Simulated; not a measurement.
Energy ranking of KPb structures

Level of theory: DFT PBE, scalar-relativistic, plane waves, PAW. Settings: cutoff 420 eV, Γ-centred meshes no coarser than 0.19 Å⁻¹ for metals and 0.3 Å⁻¹ for insulators (2π included), Gaussian smearing.

Temperature and zero-point effects are left out. Only the structures computed here compete, so a lower one can exist. For metals, differences of a few meV/atom aren't resolved. Spin–orbit coupling is left out. No run is spin-polarised.

```tsv
#	started from	space group	atoms	V (Å³/atom)	ΔE (meV/atom)	gap on mesh (eV)
1	database cell	I4_1/acd (No. 142)	32	41.6	0	0.38
2	NaTl (B32) type	Fd-3m (No. 227)	4	36.7	117	0.00
3	rock salt type	Fm-3m (No. 225)	2	46.4	630	0.00
4	wurtzite type, changed	P6_3/mmc (No. 194)	4	59.5	798	0.00
```

The lowest structure: Space group I4_1/acd (No. 142), tetragonal, a = 11.750 Å, c = 19.284 Å. Around K on Wyckoff site e (8 atoms of the primitive cell) lie 8 Pb at 3.87–3.94 Å and 4 K at 4.05–4.10 Å; K on Wyckoff site f (8 atoms of the primitive cell) is coordinated by 6 Pb at 3.76–3.88 Å and 5 K at 4.05–4.12 Å; Pb has 3 Pb at 3.16–3.18 Å (next K at 3.76 Å). Its energy against the elements is -0.240 eV/atom. Energies over the elements count from the lowest elemental structures computed at the same level, with no empirical corrections.

```xyz
32
Lattice="-5.8748 5.8748 9.6420 5.8748 -5.8748 9.6420 5.8748 5.8748 -9.6420" Properties=species:S:1:pos:R:3 pbc="T T T"
K     4.3565   -2.9374    7.2315
K     2.9374   -1.5183   12.0526
K     2.9374    7.3931    2.4105
K     1.5183    8.8122   -2.4105
K     1.5183    2.9374    7.2315
K     2.9374    1.5183    2.4105
K     2.9374    4.3565   12.0526
K     4.3565    2.9374   -2.4105
K     7.3301    1.4552    0.0000
K    -1.4552    1.4552    4.8210
K     1.4552   -1.4552    4.8210
K    -1.4552    4.4196    9.6420
K     4.4196    4.4196    4.8210
K     1.4552    4.4196    0.0000
K     4.4196    1.4552    9.6420
K     1.4552    1.4552   14.4631
Pb    0.7173    4.4697    3.6906
Pb    4.4697    0.7173    5.9515
Pb    7.2800   -0.7173    5.9515
Pb    0.7173    1.4051   10.7725
Pb    5.1575    4.4697    1.1305
Pb    1.4051    0.7173   -1.1305
Pb    4.4697    5.1575    8.5116
Pb   -0.7173    7.2800    3.6906
Pb    5.1575   -4.4697   10.7725
Pb    1.4051   -0.7173    8.5116
Pb    4.4697    6.5922   -1.1305
Pb    5.1575   -1.4051    3.6906
Pb    6.5922    1.4051    3.6906
Pb   -1.4051    5.1575    5.9515
Pb    1.4051    6.5922    5.9515
Pb    0.7173   10.3445    1.1305
```

The second: Space group Fd-3m (No. 227), cubic, a = 8.374 Å. Around K lie 4 Pb at 3.63 Å, 4 K at 3.63 Å and 6 Pb at 4.19 Å; Pb has 4 Pb at 3.63 Å, 4 K at 3.63 Å and 6 K at 4.19 Å.

Problem. At what pressure would number 2, the only denser structure, take over if both were incompressible?

Solution. ΔE/ΔV is 117 meV/atom over 41.60 − 36.70 Å³/atom, about 3.8 GPa. This crude estimate ignores compression.

Timing: 8 of the runs behind this needed 3.5 s to 35 min of wall time each (median 29 s), on 1 to 4 threads of Arm Neoverse N1 or Intel Xeon 6975P-C (Granite Rapids), where recorded. Launch command of the longest: `dft run input.yaml --threads 4 --pin off --max-ram 10240MiB --backend cpu --events-out ev --progress --plain --runs-dir out`. Some hosts were shared with other jobs. The program was a development build.
